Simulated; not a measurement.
# CHPSi (singlet): correlated methods under varied settings at a displaced geometry (v2)

Aim: run CHPSi (singlet) at one geometry under a spread of methods and options, and see what each costs and gives.

The runs use an electronic-structure code, Gaussian basis; the settings change from run to run.

22 further runs of the same task are left out: 12 that didn't finish, 10 set aside as unsound or not needed.

## (1) The system

The geometry is a PBE0/def2-TZVP stationary point (not a proven minimum) with its atoms shifted at random (size 0.100 Å).

4 atoms, charge 0, spin multiplicity 1.

Atoms are counted from 1 here; the program's logs count them from 0.

Bond lengths: P1–C2 1.695 Å, P1–Si3 2.220 Å, C2–Si3 1.843 Å, C2–H4 1.013 Å. Angles: C2–P1–Si3 54.2°, P1–C2–Si3 77.6°, P1–C2–H4 130.5°, Si3–C2–H4 147.7°, P1–Si3–C2 48.2°.

Geometry (Å):

```
P     0.0619   -0.2916    1.0312
C    -0.1029    1.1061    0.0861
Si   -0.0263   -0.2260   -1.1855
H     0.0568    2.0790    0.3182
```

## (2) MP2 on RHF/cc-pVDZ

The input, in.yaml:

```yaml
crystal:
  periodic: [false, false, false]
  atoms:
    - {symbol: P, position_ang: [0.061934, -0.291645, 1.031237]}
    - {symbol: C, position_ang: [-0.102940, 1.106135, 0.086139]}
    - {symbol: Si, position_ang: [-0.026319, -0.226012, -1.185543]}
    - {symbol: H, position_ang: [0.056789, 2.079049, 0.318164]}
basis:
  gaussian: {orbitals: cc-pVDZ}
magnetization: {spin_polarized: false}
correlation: {method: mp2, electrons: outside_noble_gas}
```

Started as:

```sh
> dft run in.yaml --threads 1 --pin off --events-out ev --progress --plain --max-ram 2393MiB
```

The log of the run:

```text
Functional definition: HF
  name "HF"
  cite "Fock, Z. Phys. 61, 126 (1930) doi:10.1007/BF01340294"
  parent pbe
  exchange = exact_x
  correlation = 0
552 factors; integrals over basis functions are off by at most 1.2e-3 eV
mean field evaluation 1: about -18177.2882 eV, gradient 1.9e1 eV
mean field evaluation 2: about -18177.3442 eV, gradient 1.9e1 eV
mean field evaluation 4: about -18178.5642 eV, gradient 2.7e0 eV
mean field evaluation 8: about -18178.6008 eV, gradient 2.0e-1 eV
mean field evaluation 16: about -18171.9220 eV, gradient 6.6e0 eV
mean field -18178.60139226 eV, -668.0512792671 hartree, gradient 1.1e-6 eV, S^2 0.000000; 1 other end points of the search recorded, 0 dependent functions left out
11 core orbitals not correlated: weight in the atoms' cores, before any rotation towards them, 1.000 or more for the frozen orbitals, at most 0.000 for the correlated occupied ones
reference -18178.60139226 eV, -668.0512792671 hartree; 7, 7 occupied and 37, 37 virtual orbitals, 552 factors
second order -8.68501759 eV of doubles, -0.00000000 eV of singles
Total energy: -18187.28640986 eV, -668.3704477768 hartree
```

Run time: 3.8 s. Hardware: 1 thread of Intel Xeon at 2.50GHz, shared host.

## (3) MP2 on UHF/STO-3G

in.yaml: that of step 2 with these lines changed.

```diff
@@ -8,4 +8,7 @@
 basis:
-  gaussian: {orbitals: cc-pVDZ}
-magnetization: {spin_polarized: false}
-correlation: {method: mp2, electrons: outside_noble_gas}
+  gaussian: {orbitals: STO-3G}
+magnetization: {spin_polarized: true, initial_magnetization: 0}
+hamiltonian: {pseudopotentials: {relativity: none}}
+correlation: {method: mp2, electrons: all}
+scf: {lower_state_search: off}
+output: {forces: true}
```

Same command.

The log of the run:

```text
Functional definition: HF
  name "HF"
  cite "Fock, Z. Phys. 61, 126 (1930) doi:10.1007/BF01340294"
  parent pbe
  exchange = exact_x
  correlation = 0
these checks for a lower state are left out or cut short: starts, cluster_reference, orbital_swaps, neighbouring_geometries, increment
271 factors; integrals over basis functions are off by at most 3.5e-5 eV
mean field evaluation 1: about -17969.6353 eV, gradient 5.8e0 eV
mean field evaluation 2: about -17969.6722 eV, gradient 5.7e0 eV
mean field evaluation 4: about -17969.9873 eV, gradient 8.7e-1 eV
mean field evaluation 8: about -17969.9950 eV, gradient 4.2e-3 eV
mean field evaluation 16: about -17970.1208 eV, gradient 1.7e-2 eV
mean field -17970.12083865 eV, -660.3897602351 hartree, gradient 2.2e-6 eV, S^2 0.368408; 1 other end points of the search recorded, 0 dependent functions left out
reference -17970.12083865 eV, -660.3897602351 hartree; 18, 18 occupied and 6, 6 virtual orbitals, 271 factors
second order -3.69772042 eV of doubles, -0.00000000 eV of singles
the calculation of the forces begins
Total energy: -17973.81855908 eV, -660.5256489543 hartree
Atom 0 at     0.061934    -0.291645     1.031237 Å, force    -0.643653     2.513039    -3.107794 eV/Å
Atom 1 at    -0.102940     1.106135     0.086139 Å, force     1.258981    -8.886374    -1.039862 eV/Å
Atom 2 at    -0.026319    -0.226012    -1.185543 Å, force    -0.424841     1.829523     3.156772 eV/Å
Atom 3 at     0.056789     2.079049     0.318164 Å, force    -0.190487     4.543811     0.990884 eV/Å
Dipole moment:     0.027708    -0.040551     0.069283 e Å
Checks for a lower state left out: starts, cluster_reference, orbital_swaps, neighbouring_geometries, increment
```

Wall time 3.6 s (1 thread of Intel Xeon at 2.50GHz, shared host).

From the report: ⟨S²⟩ of the determinant 0.368 (pure singlet: 0.00).

## (4) BCCD on UHF/STO-3G

in.yaml: that of step 3 with these lines changed.

```diff
@@ -10,4 +10,4 @@
 magnetization: {spin_polarized: true, initial_magnetization: 0}
-hamiltonian: {pseudopotentials: {relativity: none}}
-correlation: {method: mp2, electrons: all}
+correlation: {method: bccd, electrons: outside_noble_gas}
+accuracy: high
 scf: {lower_state_search: off}
```

Same command.

The log of the run:

```text
Functional definition: HF
  name "HF"
  cite "Fock, Z. Phys. 61, 126 (1930) doi:10.1007/BF01340294"
  parent pbe
  exchange = exact_x
  correlation = 0
these checks for a lower state are left out or cut short: starts, cluster_reference, orbital_swaps, neighbouring_geometries, increment
450 factors; integrals over basis functions are off by at most 1.9e-8 eV
mean field evaluation 1: about -17969.6366 eV, gradient 5.8e0 eV
mean field evaluation 2: about -17969.6729 eV, gradient 5.7e0 eV
mean field evaluation 4: about -17969.9877 eV, gradient 8.7e-1 eV
mean field evaluation 8: about -17969.9951 eV, gradient 6.1e-3 eV
mean field evaluation 16: about -17970.1218 eV, gradient 1.7e-1 eV
mean field -17970.12101157 eV, -660.3897665895 hartree, gradient 2.0e-8 eV, S^2 0.368429; 1 other end points of the search recorded, 0 dependent functions left out
11 core orbitals not correlated: weight in the atoms' cores, before any rotation towards them, 1.000 or more for the frozen orbitals, at most 0.000 for the correlated occupied ones
reference -17970.12101157 eV, -660.3897665895 hartree; 7, 7 occupied and 6, 6 virtual orbitals, 450 factors
second order -3.57293616 eV of doubles, -0.00000000 eV of singles
cycle   1  -4.06226203 eV  change   -4.9e-1 eV  update   1.2e-1
cycle   2  -4.49963827 eV  change   -4.4e-1 eV  update   7.5e-2
cycle   3  -4.82769611 eV  change   -3.3e-1 eV  update   5.6e-2
cycle   4  -4.77289177 eV  change    5.5e-2 eV  update   3.5e-2
cycle   5  -4.81094567 eV  change   -3.8e-2 eV  update   1.9e-2
cycle   6  -4.75671523 eV  change    5.4e-2 eV  update   8.4e-3
cycle   7  -4.76184273 eV  change   -5.1e-3 eV  update   2.7e-3
cycle   8  -4.74883584 eV  change    1.3e-2 eV  update   1.3e-3
cycle   9  -4.75165054 eV  change   -2.8e-3 eV  update   6.8e-4
cycle  10  -4.75203435 eV  change   -3.8e-4 eV  update   2.9e-4
cycle  11  -4.75175323 eV  change    2.8e-4 eV  update   1.5e-4
cycle  12  -4.75180098 eV  change   -4.8e-5 eV  update   8.0e-5
cycle  13  -4.75191772 eV  change   -1.2e-4 eV  update   4.2e-5
cycle  14  -4.75188255 eV  change    3.5e-5 eV  update   1.8e-5
cycle  15  -4.75188159 eV  change    9.6e-7 eV  update   6.5e-6
cycle  16  -4.75188480 eV  change   -3.2e-6 eV  update   3.1e-6
cycle  17  -4.75188647 eV  change   -1.7e-6 eV  update   1.2e-6
cycle  18  -4.75188624 eV  change    2.3e-7 eV  update   6.2e-7
cycle  19  -4.75188616 eV  change    7.4e-8 eV  update   3.1e-7
cycle  20  -4.75188600 eV  change    1.6e-7 eV  update   1.8e-7
cycle  21  -4.75188611 eV  change   -1.1e-7 eV  update   9.5e-8
cycle  22  -4.75188601 eV  change    1.0e-7 eV  update   5.1e-8
cycle  23  -4.75188431 eV  change    1.7e-6 eV  update   2.2e-7
cycle  24  -4.75188412 eV  change    1.9e-7 eV  update   1.1e-7
cycle  25  -4.75188394 eV  change    1.9e-7 eV  update   6.6e-8
cycle  26  -4.75188389 eV  change    5.0e-8 eV  update   2.4e-8
cycle  27  -4.75188388 eV  change    6.6e-9 eV  update   1.2e-8
cycle  28  -4.75188388 eV  change    2.0e-9 eV  update   5.5e-9
cycle  29  -4.75188388 eV  change   -3.2e-9 eV  update   2.5e-9
cycle  30  -4.75188388 eV  change   -1.3e-9 eV  update   1.2e-9
cycle  31  -4.75188388 eV  change   3.3e-10 eV  update  5.7e-10
the calculation of the forces begins
Total energy: -17974.87289545 eV, -660.5643951012 hartree
Atom 0 at     0.061934    -0.291645     1.031237 Å, force    -0.226608    -0.089076    -0.528021 eV/Å
Atom 1 at    -0.102940     1.106135     0.086139 Å, force     0.325444    -5.266410    -1.392208 eV/Å
Atom 2 at    -0.026319    -0.226012    -1.185543 Å, force    -0.242531     0.735229     1.107746 eV/Å
Atom 3 at     0.056789     2.079049     0.318164 Å, force     0.143694     4.620257     0.812483 eV/Å
Dipole moment:     0.016969    -0.037726    -0.038459 e Å
Checks for a lower state left out: starts, cluster_reference, orbital_swaps, neighbouring_geometries, increment
```

It took 8.6 s on 1 thread of Intel Xeon at 2.50GHz, shared host.

From the report: ⟨S²⟩ of the determinant 0.368 (pure singlet: 0.00); correlation -4.7519 eV; largest double amplitude 0.12.

## (5) BCCD(T) on UHF/cc-pVDZ

in.yaml: that of step 4 with these lines changed.

```diff
@@ -8,7 +8,4 @@
 basis:
-  gaussian: {orbitals: STO-3G}
+  gaussian: {orbitals: cc-pVDZ}
 magnetization: {spin_polarized: true, initial_magnetization: 0}
-correlation: {method: bccd, electrons: outside_noble_gas}
-accuracy: high
-scf: {lower_state_search: off}
-output: {forces: true}
+correlation: {method: bccd_t, electrons: outside_noble_gas}
```

The command is unchanged.

The log of the run:

```text
Functional definition: HF
  name "HF"
  cite "Fock, Z. Phys. 61, 126 (1930) doi:10.1007/BF01340294"
  parent pbe
  exchange = exact_x
  correlation = 0
552 factors; integrals over basis functions are off by at most 1.2e-3 eV
mean field evaluation 1: about -18177.2882 eV, gradient 1.4e1 eV
mean field evaluation 2: about -18177.3442 eV, gradient 1.4e1 eV
mean field evaluation 4: about -18178.5642 eV, gradient 1.9e0 eV
mean field evaluation 8: about -18178.6008 eV, gradient 1.4e-1 eV
mean field evaluation 16: about -18178.0836 eV, gradient 8.7e0 eV
mean field evaluation 32: about -18178.5501 eV, gradient 5.6e-1 eV
mean field evaluation 64: about -18178.5992 eV, gradient 1.7e-1 eV
mean field evaluation 96: about -18176.3942 eV, gradient 1.4e-3 eV
mean field evaluation 128: about -18175.8975 eV, gradient 2.7e-1 eV
mean field evaluation 160: about -18175.9235 eV, gradient 3.8e-1 eV
mean field evaluation 192: about -18175.7968 eV, gradient 2.8e-1 eV
mean field -18178.60139226 eV, -668.0512792671 hartree, gradient 9.1e-7 eV, S^2 0.000000; 9 other end points of the search recorded, 0 dependent functions left out
determinant -18178.60139226 eV, -668.0512792671 hartree, with singles and doubles -18188.02424502 eV, -668.3975627188 hartree
determinant -18176.39421089 eV, -667.9701668475 hartree, with singles and doubles -18185.34881027 eV, -668.2992423054 hartree
determinant -18175.86297162 eV, -667.9506441646 hartree, with singles and doubles -18184.85884387 eV, -668.2812363721 hartree
11 core orbitals not correlated: weight in the atoms' cores, before any rotation towards them, 1.000 or more for the frozen orbitals, at most 0.000 for the correlated occupied ones
reference -18178.60139226 eV, -668.0512792671 hartree; 7, 7 occupied and 37, 37 virtual orbitals, 552 factors
second order -8.68501759 eV of doubles, -0.00000000 eV of singles
cycle   1  -9.40041020 eV  change    2.2e-2 eV  update   5.5e-3
cycle   2  -9.40401504 eV  change   -3.6e-3 eV  update   1.9e-3
cycle   3  -9.40433488 eV  change   -3.2e-4 eV  update   8.3e-4
cycle   4  -9.40340720 eV  change    9.3e-4 eV  update   4.1e-4
cycle   5  -9.40370187 eV  change   -2.9e-4 eV  update   1.5e-4
cycle   6  -9.40377788 eV  change   -7.6e-5 eV  update   4.5e-5
cycle   7  -9.40378873 eV  change   -1.1e-5 eV  update   1.8e-5
cycle   8  -9.40379138 eV  change   -2.7e-6 eV  update   7.3e-6
perturbative correction -0.50645746 eV, -0.0186119685 hartree
Total energy: -18188.51164110 eV, -668.4154741946 hartree
```

Run time: 52 s. Hardware: 1 thread of Intel Xeon at 2.50GHz, shared host.

From the report: ⟨S²⟩ of the determinant 0.000 (pure singlet: 0.00); correlation -9.9102 eV; largest double amplitude 0.08.

## (6) CCSDT(Q)/B on RHF/6-31G

in.yaml: that of step 5 with these lines changed.

```diff
@@ -8,4 +8,6 @@
 basis:
-  gaussian: {orbitals: cc-pVDZ}
-magnetization: {spin_polarized: true, initial_magnetization: 0}
-correlation: {method: bccd_t, electrons: outside_noble_gas}
+  gaussian: {orbitals: 6-31G}
+magnetization: {spin_polarized: false}
+correlation: {method: ccsdt_q_b, electrons: outside_noble_gas}
+scf: {lower_state_search: light}
+output: {forces: true}
```

Same command.

The log of the run:

```text
Functional definition: HF
  name "HF"
  cite "Fock, Z. Phys. 61, 126 (1930) doi:10.1007/BF01340294"
  parent pbe
  exchange = exact_x
  correlation = 0
797 factors; integrals over basis functions are off by at most 7.7e-8 eV
mean field evaluation 1: about -18174.3837 eV, gradient 1.4e1 eV
mean field evaluation 2: about -18174.3892 eV, gradient 1.4e1 eV
mean field evaluation 4: about -18175.1064 eV, gradient 2.3e0 eV
mean field evaluation 8: about -18175.1305 eV, gradient 6.6e-5 eV
mean field evaluation 16: about -18175.1000 eV, gradient 2.3e0 eV
mean field evaluation 32: about -18168.8204 eV, gradient 2.2e-1 eV
mean field -18175.13033435 eV, -667.9237202417 hartree, gradient 1.3e-6 eV, S^2 0.000000; 1 other end points of the search recorded, 0 dependent functions left out
11 core orbitals not correlated: weight in the atoms' cores, before any rotation towards them, 1.000 or more for the frozen orbitals, at most 0.000 for the correlated occupied ones
reference -18175.13033435 eV, -667.9237202417 hartree; 7, 7 occupied and 19, 19 virtual orbitals, 797 factors
second order -5.32423797 eV of doubles, -0.00000000 eV of singles
cycle   1  -5.46091081 eV  change   -1.4e-1 eV  update   1.0e-1
cycle   2  -5.84875597 eV  change   -3.9e-1 eV  update   4.7e-2
cycle   3  -6.04824495 eV  change   -2.0e-1 eV  update   2.2e-2
cycle   4  -6.04068826 eV  change    7.6e-3 eV  update   6.6e-3
cycle   5  -6.03957986 eV  change    1.1e-3 eV  update   3.4e-3
cycle   6  -6.04070169 eV  change   -1.1e-3 eV  update   1.1e-3
cycle   7  -6.04069779 eV  change    3.9e-6 eV  update   4.3e-4
cycle   8  -6.04031193 eV  change    3.9e-4 eV  update   1.7e-4
cycle   9  -6.04037313 eV  change   -6.1e-5 eV  update   7.2e-5
cycle  10  -6.04034165 eV  change    3.1e-5 eV  update   3.6e-5
cycle  11  -6.04036696 eV  change   -2.5e-5 eV  update   2.0e-5
cycle  12  -6.04036980 eV  change   -2.8e-6 eV  update   9.5e-6
cycle  13  -6.04037215 eV  change   -2.4e-6 eV  update   4.2e-6
cycle  14  -6.04037398 eV  change   -1.8e-6 eV  update   2.0e-6
cycle  15  -6.04037386 eV  change    1.3e-7 eV  update   8.1e-7
perturbative correction -0.03033598 eV, -0.0011148269 hartree
the calculation of the forces begins
Total energy: -18181.20104419 eV, -668.1468147134 hartree
Atom 0 at     0.061934    -0.291645     1.031237 Å, force     0.147543    -2.103279     3.790760 eV/Å
Atom 1 at    -0.102940     1.106135     0.086139 Å, force     0.075279    -0.706605    -1.082337 eV/Å
Atom 2 at    -0.026319    -0.226012    -1.185543 Å, force    -0.245729    -0.497636    -3.186974 eV/Å
Atom 3 at     0.056789     2.079049     0.318164 Å, force     0.022907     3.307520     0.478550 eV/Å
Dipole moment:     0.040181     0.164945    -0.033006 e Å
```

Wall time 1.8 min (1 thread of Intel Xeon at 2.50GHz, shared host); peak memory 0.36 GiB.

From the report: correlation -6.0707 eV; T1 0.016; largest double amplitude 0.11.

## (7) The runs in one table

Where basis and cores are those of an earlier RCCSDT(Q)/cc-pVDZ run (-18188.5750 eV), and the state is the same kind, the miss against it is given.

| level | correlated | functions | energy (eV) | from RCCSDT(Q) (meV) | time |
| --- | --- | --- | --- | --- | --- |
| MP2 on RHF/cc-pVDZ | outside noble gas | 55 | -18187.2864 | 1288.6 | 3.8 s |
| MP2 on UHF/STO-3G | all | 24 | -17973.8186 |  | 3.6 s |
| BCCD on UHF/STO-3G | outside noble gas | 24 | -17974.8729 |  | 8.6 s |
| BCCD(T) on UHF/cc-pVDZ | outside noble gas | 55 | -18188.5116 | 63.4 | 52 s |
| CCSDT(Q)/B on RHF/6-31G | outside noble gas | 37 | -18181.2010 |  | 1.8 min |

## (8) Results

| quantity | value |
| --- | --- |
| runs | 5 |
| quickest | MP2 on UHF/STO-3G, 3.6 s |
| slowest | CCSDT(Q)/B on RHF/6-31G, 1.8 min |

What this shows: Total energies in different bases, with other cores or another treatment of relativity can't be set against each other. CCSDT(Q)/B on RHF/6-31G took 30 times as long as MP2 on UHF/STO-3G; the jobs differ in more than the method. Among the correlated runs with a miss given, it spans +63 to +1289 meV.
